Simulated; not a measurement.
With PBEsol (plane waves, PAW), TiPbO$_{3}$ in the cubic perovskite structure (Pm-3m) relaxes to a = 3.919 Å. Pb has 12 nearest neighbours from 2.77 Å (cuboctahedral); Ti has 6 nearest neighbours from 1.96 Å (octahedral). Against the elements it lies at -2.32 eV/atom, with no fitted shifts.

It is gapped at this level: 1.57 eV (smallest direct gap 1.57 eV). The valence maximum lies at X and the conduction minimum at Γ. The screened hybrid HSE06 puts the gap at 2.70 eV. Gap from PBEsol with spin–orbit coupling: 1.53 eV. The hole mass is 0.22, 0.74, 0.74 mₑ (principal values).

An equation-of-state fit gives a bulk modulus of 190 GPa. The relaxed-ion elastic constants in GPa are C11 = 318, C12 = 127, C44 = 101. The elastic constants imply a Debye temperature near 498 K. Perturbation theory gives ε∞ = 8.60. Born charges are Pb +3.90, Ti +7.21, O -3.70 e.

Measured, for comparison: a (Å) 3.930 [0 K or low temperature; 0 K; as given in D. I. Bilc, R. Orlando, R. Shaltaf et al., Physical Review B (2008), arXiv:0805.0753] against 3.919. The calculation is for a static lattice.

This is a known high-temperature phase of the composition, computed here at zero pressure and temperature. The PBEsol relaxation kept the symmetry of its start; whether a distortion lowers the energy is not shown. The run is not spin-polarised. The references are the lowest solids computed at this level, not always the standard phases (solids in place of the gases). Scalar-relativistic: spin–orbit coupling is off unless named, which matters more the heavier the elements.

Potentials: the later of the program's two PAW sets.
